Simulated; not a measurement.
# CHSi (quartet): wave-function methods side by side at scale of all distances = 1.784, 6-31G, part 2 of 2

Gaussian basis; 6-31G, core rule «outside noble gas», up to 6 orbitals frozen.

## 12. CASSCF and MRCISD+Q, 9 electrons in 9 orbitals

The input, in.yaml:

```yaml
crystal:
  periodic: [false, false, false]
  atoms:
    - {symbol: Si, position_ang: [0.000000, 0.058075, 1.101143]}
    - {symbol: C, position_ang: [0.000000, -0.226609, -2.263101]}
    - {symbol: H, position_ang: [0.000000, 1.082084, -3.715236]}
basis:
  gaussian: {orbitals: 6-31G}
magnetization: {spin_polarized: false, initial_magnetization: 3}
correlation: {method: fic_mrcisd_q, electrons: outside_noble_gas, active_space: {window: {electrons: 9, orbitals: 9}, shells: [{species: C, l: s, shell: 2}, {species: C, l: p, shell: 2}, {species: H, l: s, shell: 1}, {species: Si, l: s, shell: 3}, {species: Si, l: p, shell: 3}]}}
```

On the command line:

```sh
$ dft run in.yaml --threads 1 --pin off --events-out ev --progress --plain --max-ram 2393MiB
```

Output (excerpt; [...] marks lines left out):

```text
Functional definition: HF
  name "HF"
  cite "Fock, Z. Phys. 61, 126 (1930) doi:10.1007/BF01340294"
  parent pbe
[...]
499 factors; integrals over basis functions are off by at most 6.2e-8 eV
[...]
mean field -8897.33139779 eV, -326.9708980408 hartree, gradient 1.2e-6 eV, S^2 3.750000; 20 other end points of the search recorded, 0 dependent functions left out
reference -8897.33139779 eV, -326.9708980408 hartree; 12, 9 occupied and 12, 15 virtual orbitals, 499 factors
state -8900.00066628 eV, -327.0689918487 hartree
contracted CI cycle   1: correlation 0.00000000 eV, 0.0000000000 hartree, residual 6.60e0 eV
contracted CI cycle   2: correlation -0.96526787 eV, -0.0354729400 hartree, residual 1.36e0 eV
contracted CI cycle   3: correlation -1.00530724 eV, -0.0369443595 hartree, residual 2.67e-1 eV
contracted CI cycle   4: correlation -1.00696311 eV, -0.0370052119 hartree, residual 6.42e-2 eV
contracted CI cycle   5: correlation -1.00705008 eV, -0.0370084080 hartree, residual 1.48e-2 eV
contracted CI cycle   6: correlation -1.00705422 eV, -0.0370085598 hartree, residual 3.66e-3 eV
contracted CI cycle   7: correlation -1.00705448 eV, -0.0370085694 hartree, residual 9.25e-4 eV
state -8900.00066628 eV, -327.0689918487 hartree; corrected -8901.03468840 eV, -327.1069914607 hartree
Total energy: -8901.03468840 eV, -327.1069914607 hartree
Checks for a lower state left out: starts, orbital_swaps
```

It took 6 s on 1 thread of Arm Neoverse V1, shared host; peak memory 0.31 GiB.

From the report: 3,528 determinants; active occupations 1.97, 1.95, 1.73, 1.00, 0.84, 0.82, 0.27, 0.22, 0.21.

## 13. CASSCF and NEVPT2, 9 electrons in 9 orbitals

The input, in.yaml:

```yaml
crystal:
  periodic: [false, false, false]
  atoms:
    - {symbol: Si, position_ang: [0.000000, 0.058075, 1.101143]}
    - {symbol: C, position_ang: [0.000000, -0.226609, -2.263101]}
    - {symbol: H, position_ang: [0.000000, 1.082084, -3.715236]}
basis:
  gaussian: {orbitals: 6-31G}
magnetization: {spin_polarized: false, initial_magnetization: 3}
correlation: {method: sc_nevpt2, electrons: outside_noble_gas, active_space: {window: {electrons: 9, orbitals: 9}, shells: [{species: C, l: s, shell: 2}, {species: C, l: p, shell: 2}, {species: H, l: s, shell: 1}, {species: Si, l: s, shell: 3}, {species: Si, l: p, shell: 3}]}}
```

Same command.

Output (excerpt; [...] marks lines left out):

```text
Functional definition: HF
  name "HF"
  cite "Fock, Z. Phys. 61, 126 (1930) doi:10.1007/BF01340294"
  parent pbe
[...]
499 factors; integrals over basis functions are off by at most 6.2e-8 eV
[...]
mean field -8897.33139779 eV, -326.9708980408 hartree, gradient 1.2e-6 eV, S^2 3.750000; 20 other end points of the search recorded, 0 dependent functions left out
reference -8897.33139779 eV, -326.9708980408 hartree; 12, 9 occupied and 12, 15 virtual orbitals, 499 factors
state -8900.00066628 eV, -327.0689918487 hartree
state -8900.00066628 eV, -327.0689918487 hartree; corrected -8900.69325058 eV, -327.0944438524 hartree
Total energy: -8900.69325058 eV, -327.0944438524 hartree
Checks for a lower state left out: starts, orbital_swaps
```

Wall time 4.5 s (1 thread of Arm Neoverse V1, shared host).

From the report: 3,528 determinants; active occupations 1.97, 1.95, 1.73, 1.00, 0.84, 0.82, 0.27, 0.22, 0.21.

## 14. Full CI

The input, in.yaml:

```yaml
crystal:
  periodic: [false, false, false]
  atoms:
    - {symbol: Si, position_ang: [0.000000, 0.058075, 1.101143]}
    - {symbol: C, position_ang: [0.000000, -0.226609, -2.263101]}
    - {symbol: H, position_ang: [0.000000, 1.082084, -3.715236]}
basis:
  gaussian: {orbitals: 6-31G}
magnetization: {spin_polarized: false, initial_magnetization: 3}
correlation: {method: fci, electrons: outside_noble_gas}
```

The command is unchanged.

Output (excerpt; [...] marks lines left out):

```text
Functional definition: HF
  name "HF"
  cite "Fock, Z. Phys. 61, 126 (1930) doi:10.1007/BF01340294"
  parent pbe
[...]
499 factors; integrals over basis functions are off by at most 6.2e-8 eV
[...]
mean field -8897.33139779 eV, -326.9708980408 hartree, gradient 1.2e-6 eV, S^2 3.750000; 20 other end points of the search recorded, 0 dependent functions left out
[...]
determinant -8897.33139779 eV, -326.9708980408 hartree, with singles and doubles -8900.85257422 eV, -327.1002988882 hartree
determinant -8897.27506486 eV, -326.9688278439 hartree, with singles and doubles -8900.79846920 eV, -327.0983105652 hartree
determinant -8897.07803185 eV, -326.9615870142 hartree, with singles and doubles -8900.54778810 eV, -327.0890982048 hartree
determinant -8897.33139779 eV, -326.9708980408 hartree, with singles and doubles -8900.86295539 eV, -327.1006803889 hartree
determinant -8897.27506486 eV, -326.9688278439 hartree, with singles and doubles -8900.82352592 eV, -327.0992313826 hartree
determinant -8897.07803185 eV, -326.9615870142 hartree, with singles and doubles -8900.55892102 eV, -327.0895073318 hartree
unrestricted determinant -8898.49276820 eV, -327.0135776162 hartree, S^2 4.4773
6 core orbitals not correlated: weight in the atoms' cores, before any rotation towards them, 1.000 or more for the frozen orbitals, at most 0.000 for the correlated occupied ones
reference -8897.33139779 eV, -326.9708980408 hartree; 6, 3 occupied and 12, 15 virtual orbitals, 499 factors
state -8901.05434353 eV, -327.1077137735 hartree
Total energy: -8901.05434353 eV, -327.1077137735 hartree
```

It took 5.3 min on 1 thread of Arm Neoverse V1, shared host; peak memory 0.99 GiB.

From the report: 7,588,672 determinants, symmetry A''.

## 15. Natural occupations

Natural occupations of the FCI state about the gap (report; correlated orbitals 1 to 10): 1.951, 1.937, 1.735, 0.997, 0.777, 0.753, 0.297, 0.282, 0.228, 0.010. The count of effectively unpaired electrons, Σ n²(2 − n)², is 3.67; a single determinant of this spin has 3.

## 16. All levels against the top one

The yardstick is full CI for this spin, exact in this basis with these frozen cores. Rows without a time come out of other runs: HF, MP2 and CCSD of CCSD(T), CCSDT of CCSDT(Q), CASSCF and MRCISD of the multireference runs.

Differences are taken before rounding.

| method | energy from the lowest RHF (kJ/mol) | from FCI (kJ/mol) | time |
| --- | --- | --- | --- |
| RHF | 0.0 | +359.2 |  |
| UHF | -112.1 | +247.2 |  |
| RMP2 | -210.7 | +148.5 |  |
| UMP2 | -229.3 | +129.9 |  |
| CISD | -313.5 | +45.7 | 1.6 s |
| RCCSD | -340.7 | +18.5 |  |
| UCCSD | -341.6 | +17.6 |  |
| RCCSD(T) | -348.5 | +10.7 | 6.5 s |
| UCCSD(T) | -347.7 | +11.6 | 6.5 s |
| BCCD(T) | -348.1 | +11.1 | 6.5 s |
| RCCSDT | -356.6 | +2.6 |  |
| UCCSDT | -356.6 | +2.6 |  |
| RCCSDT(Q) | -358.9 | +0.4 | 14 s |
| UCCSDT(Q) | -359.0 | +0.3 | 14 s |
| RCCSDTQ | -359.0 | +0.2 | 91 s |
| CASSCF pair | -169.0 | +190.2 |  |
| NEVPT2 pair | -280.2 | +79.0 | 1.7 s |
| MRCISD pair | -340.3 | +18.9 |  |
| MRCISD+Q pair | -351.9 | +7.3 | 2.1 s |
| CASSCF valence | -257.6 | +101.7 |  |
| NEVPT2 valence | -324.4 | +34.8 | 4.5 s |
| MRCISD valence | -354.7 | +4.5 |  |
| MRCISD+Q valence | -357.3 | +1.9 | 6 s |
| FCI | -359.2 | 0 | 5.3 min |

Among the levels timed on like hardware and quicker than the yardstick, those that no quicker one beats, quickest first: CISD (1.6 s, +45.7 kJ/mol); MRCISD+Q pair (2.1 s, +7.3 kJ/mol); MRCISD+Q valence (6 s, +1.9 kJ/mol); UCCSDT(Q) (14 s, +0.3 kJ/mol); RCCSDTQ (91 s, +0.2 kJ/mol).

The program flags RCCSDT(Q), UCCSDT(Q), RCCSDTQ as in doubt (see the logs), so those rows may rest on another solution; read them beside their warnings.

## 17. Results

This closing draws on all 2 parts.

```
                         quantity                                                            value
         FCI below the RHF energy                                                       -3.7230 eV
                    RMP2 from FCI                                                    +148.5 kJ/mol
                    UMP2 from FCI                                                    +129.9 kJ/mol
                   RCCSD from FCI                                                     +18.5 kJ/mol
                RCCSD(T) from FCI                                                     +10.7 kJ/mol
                UCCSD(T) from FCI                                                     +11.6 kJ/mol
               RCCSDT(Q) from FCI                                                      +0.4 kJ/mol
               UCCSDT(Q) from FCI                                                      +0.3 kJ/mol
             NEVPT2 pair from FCI                                                     +79.0 kJ/mol
           MRCISD+Q pair from FCI                                                      +7.3 kJ/mol
          NEVPT2 valence from FCI                                                     +34.8 kJ/mol
levels within 1 kcal/mol (43 meV)  RCCSDT, UCCSDT, RCCSDT(Q), UCCSDT(Q), RCCSDTQ, MRCISD+Q valence
                    T1 diagnostic                                                            0.040
   effectively unpaired electrons                                                             3.67
```

RCCSD(T) misses by +10.7 kJ/mol, 3.0 % of the correlation energy. The occupations show some static correlation. Of the multireference levels listed MRCISD+Q valence comes nearest in total energy (+1.9 kJ/mol), which doesn't show that its space is the better one. These misses are within one basis, not against nature; the frozen cores of restricted and unrestricted runs differ, which can shift their rows.

For cost: RCCSDTQ gets within 0.2 kJ/mol in 91 s, where FCI took 5.3 min; the quickest level in the cost chart, CISD, takes 1.6 s and misses by 45.7 kJ/mol.
